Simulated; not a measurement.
Fe, first-principles data

Fe:
```
Fe
1.0
   -1.40225     1.40225     1.40225
    1.40225    -1.40225     1.40225
    1.40225     1.40225    -1.40225
Fe
1
Cartesian
  0.00000   0.00000   0.00000
```
The run is spin-polarised; directions of the spins, atom by atom: ↑.

Space group Im-3m (No. 229), bcc (W type); conventional cell a = b = c = 2.8045 Å, α = β = γ = 90.00°.

Method: DFT-PBE+D3(BJ) with PAW potentials. The cell and atoms are relaxed at this level. Other levels are named where they apply.

Cell and energy:

```json
{
  "volume_per_atom": "11.03 Å³",
  "density": "8.41 g/cm³"
}
```

Electronic structure:

```json
{
  "electronic_character": "metallic (no gap)",
  "Density of states at the Fermi level": "0.95 states/eV per atom (mean over ±0.08 eV)"
}
```

Magnetism:

```json
{
 "magnetic_order": "ferromagnetic",
 "net_moment": "2.10 μB per atom"
}
```

Mechanics:

```json
{
  "Bulk modulus (Birch–Murnaghan fit)": "209 GPa",
  "Pressure derivative B′": "5.3",
  "Elastic constants (relaxed ions, GPa)": "C11 = 305, C12 = 164, C44 = 128",
  "mechanical_stability": "stable (all eigenvalues of C positive)",
  "hill_bulk_and_shear_moduli": "211 and 101 GPa",
  "Young's modulus": "261 GPa",
  "Poisson's ratio": "0.29",
  "debye_temperature_from_the_elastic_constants": "518 K"
}
```

Measured values beside these (the calculation is for a static lattice, so differences also hold thermal and zero-point effects unless the basis says static lattice):

```tsv
quantity	measured	PBE+D3(BJ)	basis and source
a (Å)	2.853	2.804	static lattice; 0 K; static lattice: zero-point anharmonic expansion removed; as given in Daniel Mejia-Rodriguez, S. B. Trickey, Physical review. B. (2018), arXiv:1807.09216
B₀ (GPa)	174	209	static lattice; 0 K; corrected for temperature and zero-point phonon effects; as given in H. Levämäki, M. P. J. Punkkinen, K. Kokko et al., Physical Review B (2014), arXiv:1402.3671
C11 (GPa)	243	305	0 K or low temperature; 4 K; as given in Xianwei Sha, R. E. Cohen, Physical Review B (2006), arXiv:cond-mat/0612308
C12 (GPa)	138	164	0 K or low temperature; 4 K; as given in Xianwei Sha, R. E. Cohen, Physical Review B (2006), arXiv:cond-mat/0612308
C44 (GPa)	122	128	0 K or low temperature; 4 K; as given in Xianwei Sha, R. E. Cohen, Physical Review B (2006), arXiv:cond-mat/0612308
```

Symmetry was held in the PBE+D3(BJ) relaxation. Spin order of the final state: ferromagnetic, chosen from 3 collinear starts compared on coarse meshes (ties went to the first, and starts can fall back to one state), not a proven ground state. Textbook magnetic order: ferromagnetic. The pairwise dispersion correction was not fitted to metals. As this level gives no gap, shear constants depend on the k-mesh and smearing (Fermi–Dirac, 0.1 eV here). On the denser mesh and wider smearing of the elastic run this cell carries a stress of 0.4 GPa.

Potentials: the earlier of the program's two PAW sets.
